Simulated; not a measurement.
# BH₃Cl (doublet): one geometry, many settings at distance B1–H4 along a hydrogen transfer = 1.460 Å

What do other methods and options give for BH₃Cl (doublet) at this geometry, and how long do they take?

Computed with an electronic-structure code, Gaussian basis. Level: the settings change from run to run.

19 further runs of the same task are left out: 9 for a known fault of the program, 1 for a mislabelled method, 5 that didn't finish, 4 set aside as unsound or not needed.

## Step 1: The geometry

The geometry derives from fragments relaxed apart (PBE0/def2-TZVP) and kept rigid, so it is no stationary point. A hydrogen atom is moved between rigid fragments.

5 atoms, charge 0, spin multiplicity 2.

Atoms are counted from 1 here; the program's logs count them from 0.

Bond lengths: B1–H2 1.193 Å, B1–H3 1.193 Å, H4–Cl5 1.394 Å. Angles: H2–B1–H3 120.0°.

## Step 2: FCI states/STO-3G

The input, in.yaml:

```yaml
crystal:
  periodic: [false, false, false]
  atoms:
    - {symbol: B, position_ang: [-2.058349, 0.000000, 0.000000]}
    - {symbol: H, position_ang: [-2.655082, 1.033571, 0.000000]}
    - {symbol: H, position_ang: [-2.655082, -1.033571, 0.000000]}
    - {symbol: H, position_ang: [-0.598349, 0.000000, 0.000000]}
    - {symbol: Cl, position_ang: [0.795651, 0.000000, 0.000000]}
basis:
  gaussian: {orbitals: STO-3G}
magnetization: {spin_polarized: false, initial_magnetization: 1}
hamiltonian: {pseudopotentials: {relativity: scalar}}
correlation: {active_space: {window: {electrons: 13, orbitals: 11}, states: [{multiplicity: 2, weights: [1, 1, 1]}, {multiplicity: 4, weights: [1]}], fixed_orbitals: true}}
```

Started as:

```bash
> dft run in.yaml --threads 1 --pin off --events-out ev --progress --plain --max-ram 2393MiB
```

Log:

```text
Functional definition: HF
  name "HF"
  cite "Fock, Z. Phys. 61, 126 (1930) doi:10.1007/BF01340294"
  parent pbe
  exchange = exact_x
  correlation = 0
265 factors; integrals over basis functions are off by at most 5.3e-8 eV
mean field evaluation 1: about -13104.1174 eV, gradient 1.4e1 eV
mean field evaluation 2: about -13104.1419 eV, gradient 1.4e1 eV
mean field evaluation 4: about -13105.9097 eV, gradient 8.9e-1 eV
mean field evaluation 8: about -13105.9153 eV, gradient 1.6e-4 eV
mean field -13105.91525051 eV, -481.6335019477 hartree, gradient 8.4e-7 eV, S^2 0.750000; 0 other end points of the search recorded, 0 dependent functions left out
reference -13105.91525051 eV, -481.6335019477 hartree; 13, 12 occupied and 4, 5 virtual orbitals, 265 factors
state -13107.66420301 eV, -481.6977747666 hartree
state -13105.02604877 eV, -481.6008243865 hartree
state -13104.23197195 eV, -481.5716426018 hartree
state -13101.37702067 eV, -481.4667250773 hartree
Total energy: -13104.57481110 eV, -481.5842417081 hartree
Relativity: scalar
```

Run time: 2.3 s. Hardware: 1 thread of Arm Neoverse V1, shared host.

## Step 3: CCSD on UHF/cc-pVDZ

The input, in.yaml:

```yaml
crystal:
  periodic: [false, false, false]
  atoms:
    - {symbol: B, position_ang: [-2.058349, 0.000000, 0.000000]}
    - {symbol: H, position_ang: [-2.655082, 1.033571, 0.000000]}
    - {symbol: H, position_ang: [-2.655082, -1.033571, 0.000000]}
    - {symbol: H, position_ang: [-0.598349, 0.000000, 0.000000]}
    - {symbol: Cl, position_ang: [0.795651, 0.000000, 0.000000]}
basis:
  gaussian: {orbitals: cc-pVDZ}
magnetization: {spin_polarized: true, initial_magnetization: 1}
correlation: {method: ccsd, electrons: all}
scf: {omitted_lower_state_checks: [cluster_reference]}
```

Same command.

Log:

```text
Functional definition: HF
  name "HF"
  cite "Fock, Z. Phys. 61, 126 (1930) doi:10.1007/BF01340294"
  parent pbe
  exchange = exact_x
  correlation = 0
these checks for a lower state are left out or cut short: cluster_reference
455 factors; integrals over basis functions are off by at most 1.3e-3 eV
mean field evaluation 1: about -13218.8354 eV, gradient 1.1e1 eV
mean field evaluation 2: about -13218.8584 eV, gradient 1.1e1 eV
mean field evaluation 4: about -13220.0127 eV, gradient 1.6e0 eV
mean field evaluation 8: about -13220.0569 eV, gradient 2.1e-1 eV
mean field evaluation 16: about -13220.0579 eV, gradient 2.9e-6 eV
mean field -13220.05794202 eV, -485.8281684920 hartree, gradient 2.9e-6 eV, S^2 0.770776; 0 other end points of the search recorded, 0 dependent functions left out
reference -13220.05794202 eV, -485.8281684920 hartree; 13, 12 occupied and 34, 35 virtual orbitals, 455 factors
second order -6.29529100 eV of doubles, -0.00000000 eV of singles
cycle   1  -6.99489138 eV  change   -7.0e-1 eV  update   5.8e-2
cycle   2  -7.23261962 eV  change   -2.4e-1 eV  update   2.1e-2
cycle   3  -7.25475797 eV  change   -2.2e-2 eV  update   7.9e-3
cycle   4  -7.25346555 eV  change    1.3e-3 eV  update   3.0e-3
cycle   5  -7.25326109 eV  change    2.0e-4 eV  update   1.1e-3
cycle   6  -7.25335769 eV  change   -9.7e-5 eV  update   4.3e-4
cycle   7  -7.25337076 eV  change   -1.3e-5 eV  update   1.8e-4
cycle   8  -7.25339712 eV  change   -2.6e-5 eV  update   7.1e-5
cycle   9  -7.25339748 eV  change   -3.6e-7 eV  update   2.2e-5
Total energy: -13227.31133950 eV, -486.0947259329 hartree
Checks for a lower state left out: cluster_reference
```

It took 1.4 s on 1 thread of Arm Neoverse V1, shared host.

From the report: ⟨S²⟩ of the determinant 0.771 (pure doublet: 0.75); correlation -7.2534 eV; T1 0.008; largest double amplitude 0.04.

## Step 4: BCCD(T) on ROHF/cc-pVDZ

in.yaml, as its differences from that of step 3:

```diff
@@ -9,5 +9,4 @@
 basis:
-  gaussian: {orbitals: cc-pVDZ}
-magnetization: {spin_polarized: true, initial_magnetization: 1}
-correlation: {method: ccsd, electrons: all}
-scf: {omitted_lower_state_checks: [cluster_reference]}
+  gaussian: {orbitals: cc-pVDZ, point_charges: [{charge: -1.00, position_ang: [4.475, 0.386, 0.020]}]}
+magnetization: {spin_polarized: false, initial_magnetization: 1}
+correlation: {method: bccd_t, electrons: valence}
```

Same command.

Log:

```text
Functional definition: HF
  name "HF"
  cite "Fock, Z. Phys. 61, 126 (1930) doi:10.1007/BF01340294"
  parent pbe
  exchange = exact_x
  correlation = 0
455 factors; integrals over basis functions are off by at most 1.3e-3 eV
mean field evaluation 1: about -13218.6811 eV, gradient 1.2e1 eV
mean field evaluation 2: about -13218.7035 eV, gradient 1.2e1 eV
mean field evaluation 4: about -13219.6475 eV, gradient 1.7e0 eV
mean field evaluation 8: about -13219.6661 eV, gradient 1.1e-3 eV
mean field evaluation 16: about -13219.6162 eV, gradient 1.7e0 eV
mean field evaluation 32: about -13216.9160 eV, gradient 2.5e-1 eV
mean field evaluation 64: about -13217.9496 eV, gradient 3.7e-3 eV
mean field -13219.66611702 eV, -485.8137691889 hartree, gradient 2.1e-6 eV, S^2 0.750000; 3 other end points of the search recorded, 0 dependent functions left out
determinant -13219.66611702 eV, -485.8137691889 hartree, with singles and doubles -13226.97082798 eV, -486.0822123654 hartree
determinant -13217.94960170 eV, -485.7506884143 hartree, with singles and doubles -13225.44181574 eV, -486.0260222018 hartree
determinant -13216.91543173 eV, -485.7126833689 hartree, with singles and doubles -13224.14056571 eV, -485.9782021452 hartree
determinant -13216.88213053 eV, -485.7114595726 hartree, with singles and doubles -13224.10582247 eV, -485.9769253550 hartree
6 core orbitals not correlated: weight in the atoms' cores, before any rotation towards them, 1.000 or more for the frozen orbitals, at most 0.000 for the correlated occupied ones
reference -13219.66611702 eV, -485.8137691889 hartree; 7, 6 occupied and 34, 35 virtual orbitals, 455 factors
second order -6.25522453 eV of doubles, -0.10606739 eV of singles
cycle   1  -7.30749195 eV  change   -2.8e-3 eV  update   6.0e-3
cycle   2  -7.30566669 eV  change    1.8e-3 eV  update   2.2e-3
cycle   3  -7.30438321 eV  change    1.3e-3 eV  update   1.2e-3
cycle   4  -7.30407884 eV  change    3.0e-4 eV  update   4.6e-4
cycle   5  -7.30424179 eV  change   -1.6e-4 eV  update   2.1e-4
cycle   6  -7.30432197 eV  change   -8.0e-5 eV  update   8.3e-5
cycle   7  -7.30432518 eV  change   -3.2e-6 eV  update   3.4e-5
cycle   8  -7.30432891 eV  change   -3.7e-6 eV  update   1.4e-5
perturbative correction -0.14486584 eV, -0.0053237216 hartree
Total energy: -13227.11531178 eV, -486.0875220471 hartree
```

Wall time 3.1 s (1 thread of Arm Neoverse V1, shared host).

From the report: correlation -7.4492 eV; largest double amplitude 0.04.

## Step 5: CCSD on ROHF/cc-pVDZ

in.yaml, as its differences from that of step 4:

```diff
@@ -9,4 +9,4 @@
 basis:
-  gaussian: {orbitals: cc-pVDZ, point_charges: [{charge: -1.00, position_ang: [4.475, 0.386, 0.020]}]}
+  gaussian: {orbitals: cc-pVDZ, fitting: {mean_field: def2-universal-jkfit}}
 magnetization: {spin_polarized: false, initial_magnetization: 1}
-correlation: {method: bccd_t, electrons: valence}
+correlation: {method: ccsd, electrons: all}
```

Launched as before.

Log:

```text
Functional definition: HF
  name "HF"
  cite "Fock, Z. Phys. 61, 126 (1930) doi:10.1007/BF01340294"
  parent pbe
  exchange = exact_x
  correlation = 0
257 factors; integrals over basis functions are off by at most 2.6e-1 eV
mean field evaluation 1: about -13218.8145 eV, gradient 1.4e1 eV
mean field evaluation 2: about -13219.7168 eV, gradient 5.9e0 eV
mean field evaluation 4: about -13219.8806 eV, gradient 2.4e-1 eV
mean field evaluation 8: about -13219.8816 eV, gradient 7.3e-7 eV
mean field evaluation 16: about -13216.6413 eV, gradient 1.0e0 eV
mean field evaluation 32: about -13217.5963 eV, gradient 9.4e-2 eV
mean field -13219.88161602 eV, -485.8216886313 hartree, gradient 7.3e-7 eV, S^2 0.750000; 3 other end points of the search recorded, 0 dependent functions left out
determinant -13219.88161602 eV, -485.8216886313 hartree, with singles and doubles -13227.30364186 eV, -486.0944430500 hartree
determinant -13217.59635795 eV, -485.7377069462 hartree, with singles and doubles -13225.26200848 eV, -486.0194144072 hartree
determinant -13216.66328526 eV, -485.7034171570 hartree, with singles and doubles -13224.06120115 eV, -485.9752855515 hartree
determinant -13216.62985430 eV, -485.7021885920 hartree, with singles and doubles -13224.02483130 eV, -485.9739489842 hartree
reference -13219.88161602 eV, -485.8216886313 hartree; 13, 12 occupied and 34, 35 virtual orbitals, 257 factors
second order -6.41517200 eV of doubles, -0.09129969 eV of singles
cycle   1  -7.42203764 eV  change   -1.2e-5 eV  update   5.1e-4
cycle   2  -7.42204714 eV  change   -9.5e-6 eV  update   2.9e-4
cycle   3  -7.42200602 eV  change    4.1e-5 eV  update   1.8e-4
cycle   4  -7.42201741 eV  change   -1.1e-5 eV  update   4.4e-5
cycle   5  -7.42207254 eV  change   -5.5e-5 eV  update   1.5e-5
cycle   6  -7.42208936 eV  change   -1.7e-5 eV  update   3.6e-6
Total energy: -13227.30370539 eV, -486.0944453845 hartree
```

It took 4.7 s on 1 thread of Arm Neoverse V1, shared host.

From the report: correlation -7.4221 eV; T1 0.013; largest double amplitude 0.04.

## Step 6: FCI/STO-3G

in.yaml, as its differences from that of step 5:

```diff
@@ -9,4 +9,6 @@
 basis:
-  gaussian: {orbitals: cc-pVDZ, fitting: {mean_field: def2-universal-jkfit}}
+  gaussian: {orbitals: STO-3G}
 magnetization: {spin_polarized: false, initial_magnetization: 1}
-correlation: {method: ccsd, electrons: all}
+correlation: {method: fci, electrons: outside_noble_gas}
+scf: {lower_state_search: light}
+output: {forces: true}
```

Same command.

Log:

```text
Functional definition: HF
  name "HF"
  cite "Fock, Z. Phys. 61, 126 (1930) doi:10.1007/BF01340294"
  parent pbe
  exchange = exact_x
  correlation = 0
265 factors; integrals over basis functions are off by at most 5.3e-8 eV
mean field evaluation 1: about -13074.6002 eV, gradient 1.4e1 eV
mean field evaluation 2: about -13074.6247 eV, gradient 1.4e1 eV
mean field evaluation 4: about -13076.3940 eV, gradient 8.9e-1 eV
mean field evaluation 8: about -13076.3993 eV, gradient 1.6e-4 eV
mean field -13076.39928930 eV, -480.5488103800 hartree, gradient 8.5e-7 eV, S^2 0.750000; 0 other end points of the search recorded, 0 dependent functions left out
mean field evaluation 16: about -13076.5481 eV, gradient 5.4e-1 eV
6 core orbitals not correlated: weight in the atoms' cores, before any rotation towards them, 1.000 or more for the frozen orbitals, at most 0.000 for the correlated occupied ones
reference -13076.39928930 eV, -480.5488103800 hartree; 7, 6 occupied and 4, 5 virtual orbitals, 265 factors
state -13078.14896813 eV, -480.6131098910 hartree
the calculation of the forces begins
Total energy: -13078.14896813 eV, -480.6131098910 hartree
Atom 0 at    -2.058349     0.000000     0.000000 Å, force    -0.740245    -0.000000    -0.000000 eV/Å
Atom 1 at    -2.655082     1.033571     0.000000 Å, force     0.352485    -0.020168     0.000000 eV/Å
Atom 2 at    -2.655082    -1.033571     0.000000 Å, force     0.352485     0.020168    -0.000000 eV/Å
Atom 3 at    -0.598349     0.000000     0.000000 Å, force    -3.117271    -0.000000     0.000000 eV/Å
Atom 4 at     0.795651     0.000000     0.000000 Å, force     3.152546    -0.000000    -0.000000 eV/Å
Dipole moment:    -0.488009     0.000000    -0.000000 e Å
```

It took 0.99 s on 1 thread of Arm Neoverse V1, shared host.

From the report: 38,280 determinants, symmetry A1.

(Part 1 of 2 ends here.)
